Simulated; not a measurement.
**BH4 (doublet): trial inputs and their diagnosis at a displaced geometry (v1)**

2 inputs are run for BH4 (doublet) as typed; the log has to tell whether the result can be used and what must change.

Program: an electronic-structure code, Gaussian basis. Level of theory: the settings change from run to run. These are calculated values, not measurements.

19 further runs of the same task are left out: 6 that didn't finish, 13 set aside as unsound or not needed.

## Step 1: The geometry

The geometry is a PBE0/def2-TZVP stationary point (not a proven minimum) with its atoms shifted at random (size 0.040 Å).

5 atoms, charge 0, spin multiplicity 2.

Atoms are counted from 1 here; the program's logs count them from 0.

Bond lengths: B1–H2 1.202 Å, B1–H3 1.140 Å, B1–H4 1.244 Å, B1–H5 1.245 Å. Angles: H2–B1–H3 96.7°, H2–B1–H4 99.1°, H2–B1–H5 144.7°, H3–B1–H4 138.5°, H3–B1–H5 96.7°, H4–B1–H5 92.1°.

## Step 2: Attempt 1

in.yaml reads:

```yaml
crystal:
  periodic: [false, false, false]
  atoms:
    - {symbol: B, position_ang: [0.007292, -0.000265, 0.011160]}
    - {symbol: H, position_ang: [0.421144, 0.796087, 0.810660]}
    - {symbol: H, position_ang: [-0.369904, -0.764792, 0.767854]}
    - {symbol: H, position_ang: [-0.461166, 0.788734, -0.828247]}
    - {symbol: H, position_ang: [0.331715, -0.817181, -0.869965]}
basis:
  gaussian: {orbitals: def2-SVP}
correlation: {method: sc_nevpt2, electrons: outside_noble_gas, active_space: {window: {electrons: 3, orbitals: 3}}}
magnetization: {spin_polarized: true, initial_magnetization: 1}
```

On the command line:

```sh
$ dft run in.yaml --threads 1 --pin off --events-out ev --progress --plain --max-ram 2393MiB
```

What it wrote:

```text
Error: invalid value for `correlation.active_space`: it starts from restricted Hartree–Fock orbitals; set hamiltonian.xc: hf without magnetization.spin_polarized
```

Run time: 0.03 s. Hardware: 1 thread of AMD EPYC 9R45, shared host.

Diagnosis: The run was refused. An active space is asked on unrestricted orbitals. To mend it, drop spin_polarized: true.

## Step 3: Attempt 2

in.yaml reads:

```yaml
crystal:
  periodic: [false, false, false]
  atoms:
    - {symbol: B, position_ang: [0.007292, -0.000265, 0.011160]}
    - {symbol: H, position_ang: [0.421144, 0.796087, 0.810660]}
    - {symbol: H, position_ang: [-0.369904, -0.764792, 0.767854]}
    - {symbol: H, position_ang: [-0.461166, 0.788734, -0.828247]}
    - {symbol: H, position_ang: [0.331715, -0.817181, -0.869965]}
basis:
  gaussian: {orbitals: def2-mTZVP}
magnetization: {spin_polarized: false, initial_magnetization: 1}
correlation: {method: sc_nevpt2, electrons: all, active_space: {window: {electrons: 15, orbitals: 14}}}
accuracy: high
scf: {lower_state_search: off}
```

Launched as before.

What it wrote:

```text
Functional definition: HF
  name "HF"
  cite "Fock, Z. Phys. 61, 126 (1930) doi:10.1007/BF01340294"
  parent pbe
  exchange = exact_x
  correlation = 0
these checks for a lower state are left out or cut short: stability, starts, cluster_reference, orbital_swaps, neighbouring_geometries, increment
641 factors; integrals over basis functions are off by at most 3.4e-9 eV
mean field evaluation 1: about -730.5227 eV, gradient 1.1e1 eV
mean field evaluation 2: about -730.5246 eV, gradient 1.1e1 eV
mean field evaluation 4: about -731.0088 eV, gradient 6.1e-1 eV
mean field evaluation 8: about -731.0112 eV, gradient 1.4e-7 eV
mean field -731.01123609 eV, -26.8641674290 hartree, gradient 1.9e-8 eV, S^2 0.750000; 0 other end points of the search recorded, 0 dependent functions left out
reference -731.01123609 eV, -26.8641674290 hartree; 5, 4 occupied and 26, 27 virtual orbitals, 641 factors
Error: 15 electrons in 14 orbitals form no window around the highest filled level of the reference
```

Run time: 0.12 s. Hardware: 1 thread of AMD EPYC 9R45, shared host.

**Diagnosis.** The run stopped with an error. The active window can't be built from these electrons and orbitals. Cure: choose counts that fit the spin, the electrons and the basis.

## Step 4: How the runs ended

```csv
attempt,level,ended,cause,time
1,"NEVPT2(3,3)/def2-SVP",refused,an active space is asked on unrestricted orbitals,0.03 s
2,"NEVPT2(15,14)/def2-mTZVP",stopped by an error,the active window can't be built from these electrons and orbitals,0.12 s
```

1 refused, 1 stopped by an error.
